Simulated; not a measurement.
Rock-salt NaBr was calculated with PBE (PAW).

Settings: plane-wave cutoff 520 eV, 10×10×10 k mesh, Fermi–Dirac smearing 0.01 eV, scalar-relativistic PAW data made under PBE.

The direct gap at Γ against volume; x = 100 ln(V/27.490 Å³). One gap is withheld.

```
V (Å³/atom)      x  gap (eV)
-----------  -----  --------
25.841       -6.19     4.247
26.391       -4.08     4.183
26.941       -2.02     4.123
27.490        0.00     4.066
28.040        1.98     4.011
28.590        3.92     3.960
29.140        5.83         ?
```

**Question.** Fit a straight line to the rows shown, give the volume deformation potential and predict the withheld gap.

**Answer.** Means of the 6 rows: x̄ = -1.065, ȳ = 4.0983 eV. Σ(x − x̄)(y − ȳ) = -2.0307 and Σ(x − x̄)² = 71.524, so the slope is -0.0284 eV per unit of x, and dE_g/d ln V = -2.8 eV. At x = 5.83: 4.0983 + (-0.0284) × (5.83 − (-1.065)) = 3.902 eV. The run gives 3.911 eV, 0.009 eV above the line, as the curve bends the same way over all rows.

Measured, for comparison: band gap 7.1 eV (temperature not stated, not corrected to a static lattice; as tabulated in Aguado et al. (1998), arXiv:cond-mat/9809176).

Spin–orbit coupling is not included.
